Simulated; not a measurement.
**Si₂PH (singlet): correlated methods under varied settings at a displaced geometry (v1)**

What do other methods and options give for Si₂PH (singlet) at this geometry, and how long do they take?

Computed with an electronic-structure code, Gaussian basis. Level: the settings change from run to run.

18 further runs of the same task are left out: 7 that didn't finish, 11 set aside as unsound or not needed.

## (1) The geometry

The geometry is a PBE0/def2-TZVP stationary point (not a proven minimum) with its atoms shifted at random (size 0.040 Å).

4 atoms, charge 0, spin multiplicity 1.

Atoms are counted from 1 here; the program's logs count them from 0.

Bond lengths: Si1–P2 2.152 Å, P2–Si3 2.189 Å, P2–H4 1.448 Å. Angles: Si1–P2–Si3 165.5°, Si1–P2–H4 83.8°, Si3–P2–H4 81.8°.

## (2) CCSD on UHF/cc-pVDZ

in.yaml reads:

```yaml
crystal:
  periodic: [false, false, false]
  atoms:
    - {symbol: Si, position_ang: [-0.014087, 0.060839, 2.146986]}
    - {symbol: P, position_ang: [-0.014920, -0.190363, 0.010170]}
    - {symbol: Si, position_ang: [0.033044, 0.104007, -2.158107]}
    - {symbol: H, position_ang: [-0.069734, 1.256496, -0.002641]}
basis:
  gaussian: {orbitals: cc-pVDZ, point_charges: [{charge: -0.50, position_ang: [4.282, 0.650, 0.125]}]}
magnetization: {spin_polarized: true, initial_magnetization: 0}
hamiltonian: {pseudopotentials: {relativity: none}}
correlation: {method: ccsd, electrons: outside_noble_gas}
```

Run with:

```sh
dft run in.yaml --threads 1 --pin off --events-out ev --progress --plain --max-ram 2393MiB
```

Standard output (excerpt; [...] marks lines left out):

```text
Functional definition: HF
  name "HF"
  cite "Fock, Z. Phys. 61, 126 (1930) doi:10.1007/BF01340294"
  parent pbe
[...]
606 factors; integrals over basis functions are off by at most 1.4e-3 eV
[...]
mean field -25008.54954954 eV, -919.0472445418 hartree, gradient 5.7e-6 eV, S^2 1.003077; 29 other end points of the search recorded, 0 dependent functions left out
determinant -25008.54954954 eV, -919.0472445418 hartree, with singles and doubles -25016.67045573 eV, -919.3456823398 hartree
determinant -25008.38233060 eV, -919.0410993593 hartree, with singles and doubles -25016.59744979 eV, -919.3429994212 hartree
determinant -25008.33854596 eV, -919.0394903032 hartree, with singles and doubles -25016.57397572 eV, -919.3421367647 hartree
determinant -25008.01310611 eV, -919.0275306093 hartree, with singles and doubles -25016.61874618 eV, -919.3437820488 hartree
determinant -25007.25301641 eV, -918.9995978282 hartree, with singles and doubles -25016.14694228 eV, -919.3264435754 hartree
determinant -25006.85233553 eV, -918.9848730773 hartree, with singles and doubles -25015.31382567 eV, -919.2958271048 hartree
determinant -25006.31931847 eV, -918.9652850616 hartree, with singles and doubles -25014.45025450 eV, -919.2640914496 hartree
determinant -25006.19538482 eV, -918.9607305841 hartree, with singles and doubles -25013.77239714 eV, -919.2391806509 hartree
[...]
determinant -25005.75648002 eV, -918.9446011303 hartree, with singles and doubles -25013.87121391 eV, -919.2428121003 hartree
determinant -25005.74221569 eV, -918.9440769257 hartree, with singles and doubles -25013.84879329 eV, -919.2419881579 hartree
determinant -25005.33332159 eV, -918.9290503448 hartree, with singles and doubles -25014.97361134 eV, -919.2833244585 hartree
determinant -25008.54954954 eV, -919.0472445418 hartree, with singles and doubles -25016.68619501 eV, -919.3462607475 hartree
determinant -25008.38233060 eV, -919.0410993593 hartree, with singles and doubles -25016.63100672 eV, -919.3442326155 hartree
determinant -25008.33854596 eV, -919.0394903032 hartree, with singles and doubles -25016.61097183 eV, -919.3434963466 hartree
determinant -25008.01310611 eV, -919.0275306093 hartree, with singles and doubles -25016.63109828 eV, -919.3442359801 hartree
determinant -25007.25301641 eV, -918.9995978282 hartree, with singles and doubles -25016.14115963 eV, -919.3262310668 hartree
determinant -25006.84501763 eV, -918.9846041494 hartree, with singles and doubles -25016.46163862 eV, -919.3380084524 hartree
15 core orbitals not correlated: weight in the atoms' cores, before any rotation towards them, 1.000 or more for the frozen orbitals, at most 0.000 for the correlated occupied ones
reference -25008.54954954 eV, -919.0472445418 hartree; 7, 7 occupied and 37, 37 virtual orbitals, 606 factors
second order -6.89239058 eV of doubles, -0.00000000 eV of singles
cycle   1  -8.13664739 eV  change   -1.9e-6 eV  update   5.4e-6
WARN: the results are in doubt because among natural orbitals the method converges to other amplitudes
Total energy: -25016.68619692 eV, -919.3462608180 hartree
In doubt: among natural orbitals the method converges to other amplitudes
```

Wall time 52 s (1 thread of Arm Neoverse V1, shared host).

From the report: ⟨S²⟩ of the determinant 1.003 (pure singlet: 0.00); correlation -8.1366 eV; T1 0.039; largest double amplitude 0.08. The determinant is far from a pure spin state, so its energy mixes those of several spin states (harmless only where they are near-degenerate, as at dissociation). Mind the lines of doubt at the end of the log.

## (3) MP2 on RHF/def2-mTZVP

in.yaml reads:

```yaml
crystal:
  periodic: [false, false, false]
  atoms:
    - {symbol: Si, position_ang: [-0.014087, 0.060839, 2.146986]}
    - {symbol: P, position_ang: [-0.014920, -0.190363, 0.010170]}
    - {symbol: Si, position_ang: [0.033044, 0.104007, -2.158107]}
    - {symbol: H, position_ang: [-0.069734, 1.256496, -0.002641]}
basis:
  gaussian: {orbitals: def2-mTZVP}
magnetization: {spin_polarized: false}
correlation: {method: mp2, electrons: all}
accuracy: high
```

Launched as before.

Standard output (excerpt; [...] marks lines left out):

```text
Functional definition: HF
  name "HF"
  cite "Fock, Z. Phys. 61, 126 (1930) doi:10.1007/BF01340294"
  parent pbe
[...]
1186 factors; integrals over basis functions are off by at most 5.7e-9 eV
[...]
mean field -25007.05511781 eV, -918.9923251889 hartree, gradient 2.2e-8 eV, S^2 0.000000; 4 other end points of the search recorded, 0 dependent functions left out; unrestricted orbitals would lower it
[...]
unrestricted determinant -25008.31398958 eV, -919.0385878729 hartree, S^2 0.9914
reference -25007.05511781 eV, -918.9923251889 hartree; 22, 22 occupied and 47, 47 virtual orbitals, 1186 factors
second order -9.85884240 eV of doubles, -0.00000000 eV of singles
Total energy: -25016.91396022 eV, -919.3546309647 hartree
```

It took 4.5 s on 1 thread of Arm Neoverse V1, shared host.

## (4) CISD/cc-pVDZ

in.yaml, as its differences from that of step 3:

```diff
@@ -8,5 +8,5 @@
 basis:
-  gaussian: {orbitals: def2-mTZVP}
-magnetization: {spin_polarized: false}
-correlation: {method: mp2, electrons: all}
+  gaussian: {orbitals: cc-pVDZ}
+correlation: {active_space: {ras: {orbitals: [7, 0, 37], electrons: 14, max_holes: 2, max_particles: 2}, fixed_orbitals: true}}
 accuracy: high
+output: {forces: true}
```

The command is unchanged.

Standard output (excerpt; [...] marks lines left out):

```text
Functional definition: HF
  name "HF"
  cite "Fock, Z. Phys. 61, 126 (1930) doi:10.1007/BF01340294"
  parent pbe
[...]
1258 factors; integrals over basis functions are off by at most 3.5e-9 eV
[...]
mean field -25007.32864812 eV, -919.0023772424 hartree, gradient 4.6e-8 eV, S^2 0.000000; 4 other end points of the search recorded, 0 dependent functions left out
reference -25007.32864812 eV, -919.0023772424 hartree; 22, 22 occupied and 37, 37 virtual orbitals, 1258 factors
state -25014.92771029 eV, -919.2816376262 hartree
[...]
Total energy: -25014.92771029 eV, -919.2816376262 hartree
Atom 0 at    -0.014087     0.060839     2.146986 Å, force    -0.009306    -0.066838     0.577779 eV/Å
Atom 1 at    -0.014920    -0.190363     0.010170 Å, force     0.014399     0.287467    -0.509578 eV/Å
Atom 2 at     0.033044     0.104007    -2.158107 Å, force    -0.005342    -0.151668    -0.121874 eV/Å
Atom 3 at    -0.069734     1.256496    -0.002641 Å, force     0.000249    -0.068961     0.053673 eV/Å
Dipole moment:     0.008150    -0.031238     0.014094 e Å
```

Run time: 9 s. Hardware: 1 thread of Arm Neoverse V1, shared host; peak memory 0.25 GiB.

From the report: 95,572 determinants.

## (5) CCSDT(Q)/B on RHF/6-31G

in.yaml, as its differences from that of step 4:

```diff
@@ -8,5 +8,6 @@
 basis:
-  gaussian: {orbitals: cc-pVDZ}
-correlation: {active_space: {ras: {orbitals: [7, 0, 37], electrons: 14, max_holes: 2, max_particles: 2}, fixed_orbitals: true}}
+  gaussian: {orbitals: 6-31G}
+magnetization: {spin_polarized: false}
+correlation: {method: ccsdt_q_b, electrons: outside_noble_gas}
 accuracy: high
-output: {forces: true}
+scf: {lower_state_search: off}
```

Launched as before.

Standard output (excerpt; [...] marks lines left out):

```text
Functional definition: HF
  name "HF"
  cite "Fock, Z. Phys. 61, 126 (1930) doi:10.1007/BF01340294"
  parent pbe
[...]
873 factors; integrals over basis functions are off by at most 4.5e-9 eV
[...]
mean field -25003.71083481 eV, -918.8694250554 hartree, gradient 3.0e-8 eV, S^2 0.000000; 0 other end points of the search recorded, 0 dependent functions left out
15 core orbitals not correlated: weight in the atoms' cores, before any rotation towards them, 1.000 or more for the frozen orbitals, at most 0.000 for the correlated occupied ones
reference -25003.71083481 eV, -918.8694250554 hartree; 7, 7 occupied and 19, 19 virtual orbitals, 873 factors
second order -4.19215354 eV of doubles, -0.00000000 eV of singles
cycle   1  -4.64641744 eV  change   -4.5e-1 eV  update   1.2e-1
[...]
cycle 123  -5.25883192 eV  change  -2.7e-10 eV  update   1.2e-9
perturbative correction -0.03889965 eV, -0.0014295358 hartree
Total energy: -25009.00856638 eV, -919.0641130995 hartree
Checks for a lower state left out: stability, starts, cluster_reference, orbital_swaps, neighbouring_geometries, increment
```

Run time: 26 s. Hardware: 1 thread of Arm Neoverse V1, shared host.

From the report: correlation -5.2977 eV; T1 0.023; largest double amplitude 0.28.

## (6) HF/cc-pVDZ

in.yaml, as its differences from that of step 5:

```diff
@@ -8,6 +8,7 @@
 basis:
-  gaussian: {orbitals: 6-31G}
-magnetization: {spin_polarized: false}
-correlation: {method: ccsdt_q_b, electrons: outside_noble_gas}
+  gaussian: {orbitals: cc-pVDZ}
+magnetization: {spin_polarized: true, initial_magnetization: 0}
+hamiltonian: {xc: hf}
 accuracy: high
-scf: {lower_state_search: off}
+scf: {lower_state_search: full}
+output: {orbitals: {seedname: orbitals}}
```

Same command.

Standard output (excerpt; [...] marks lines left out):

```text
Functional definition: HF
  name "HF"
  cite "Fock, Z. Phys. 61, 126 (1930) doi:10.1007/BF01340294"
  parent pbe
[...]
1258 factors; integrals over basis functions are off by at most 3.5e-9 eV
[...]
mean field -25008.49087526 eV, -919.0450883019 hartree, gradient 4.6e-8 eV, S^2 0.999253; 10 other end points of the search recorded, 0 dependent functions left out
reference -25008.49087526 eV, -919.0450883019 hartree; 22, 22 occupied and 37, 37 virtual orbitals, 1258 factors
Total energy: -25008.49087526 eV, -919.0450883019 hartree
```

Run time: 17 s. Hardware: 1 thread of Arm Neoverse V1, shared host.

From the report: ⟨S²⟩ of the determinant 0.999 (pure singlet: 0.00). The determinant is far from a pure spin state, so its energy mixes those of several spin states (harmless only where they are near-degenerate, as at dissociation).

## (7) CCSD on UHF/def2-mTZVP

in.yaml, as its differences from that of step 6:

```diff
@@ -8,7 +8,4 @@
 basis:
-  gaussian: {orbitals: cc-pVDZ}
+  gaussian: {orbitals: def2-mTZVP}
 magnetization: {spin_polarized: true, initial_magnetization: 0}
-hamiltonian: {xc: hf}
-accuracy: high
-scf: {lower_state_search: full}
-output: {orbitals: {seedname: orbitals}}
+correlation: {method: ccsd, electrons: valence}
```

The command is unchanged.

Standard output (excerpt; [...] marks lines left out):

```text
Functional definition: HF
  name "HF"
  cite "Fock, Z. Phys. 61, 126 (1930) doi:10.1007/BF01340294"
  parent pbe
[...]
572 factors; integrals over basis functions are off by at most 1.1e-3 eV
[...]
mean field -25008.31387606 eV, -919.0385837013 hartree, gradient 5.4e-6 eV, S^2 0.991432; 26 other end points of the search recorded, 0 dependent functions left out
determinant -25008.31387606 eV, -919.0385837013 hartree, with singles and doubles -25015.64290278 eV, -919.3079204653 hartree
determinant -25008.15751200 eV, -919.0328374278 hartree, with singles and doubles -25015.59384051 eV, -919.3061174602 hartree
determinant -25008.10478825 eV, -919.0308998659 hartree, with singles and doubles -25015.56428191 eV, -919.3050312019 hartree
determinant -25007.65281990 eV, -919.0142903353 hartree, with singles and doubles -25015.60715021 eV, -919.3066065825 hartree
[...]
determinant -25007.61387104 eV, -919.0128589911 hartree, with singles and doubles -25015.16882950 eV, -919.2904985936 hartree
determinant -25007.05500042 eV, -918.9923208748 hartree, with singles and doubles -25015.20963257 eV, -919.2919980787 hartree
determinant -25006.48459218 eV, -918.9713587586 hartree, with singles and doubles -25015.43545689 eV, -919.3002969694 hartree
15 core orbitals not correlated: weight in the atoms' cores, before any rotation towards them, 1.000 or more for the frozen orbitals, at most 0.000 for the correlated occupied ones
reference -25008.31387606 eV, -919.0385837013 hartree; 7, 7 occupied and 47, 47 virtual orbitals, 572 factors
second order -6.16665570 eV of doubles, -0.00000000 eV of singles
cycle   1  -7.34361251 eV  change   -1.2e-6 eV  update   8.6e-6
WARN: the results are in doubt because among natural orbitals the method converges to other amplitudes
Total energy: -25015.65748857 eV, -919.3084564834 hartree
In doubt: among natural orbitals the method converges to other amplitudes
```

Wall time 88 s (1 thread of Arm Neoverse V1, shared host).

From the report: ⟨S²⟩ of the determinant 0.991 (pure singlet: 0.00); correlation -7.3436 eV; T1 0.035; largest double amplitude 0.07. The determinant is far from a pure spin state, so its energy mixes those of several spin states (harmless only where they are near-degenerate, as at dissociation). The program marks this result as in doubt; its last lines say why.

## (8) All runs side by side

 † marks a result that the program doubts.

```tsv
level	correlated	functions	energy (eV)	time
CCSD on UHF/cc-pVDZ (beside a point charge) †	outside noble gas	59	-25016.6862	52 s
MP2 on RHF/def2-mTZVP	all	69	-25016.9140	4.5 s
CISD/cc-pVDZ	outside noble gas	59	-25014.9277	9 s
CCSDT(Q)/B on RHF/6-31G	outside noble gas	41	-25009.0086	26 s
HF/cc-pVDZ		59	-25008.4909	17 s
CCSD on UHF/def2-mTZVP †	valence	69	-25015.6575	88 s
```

## (9) Results

| quantity | value |
| --- | --- |
| runs | 6 |
| quickest | MP2 on RHF/def2-mTZVP, 4.5 s |
| slowest | CCSD on UHF/def2-mTZVP †, 88 s |

In words: Total energies in different bases, with other cores or another treatment of relativity can't be set against each other. CCSD on UHF/def2-mTZVP † took 20 times as long as MP2 on RHF/def2-mTZVP; the jobs differ in more than the method.
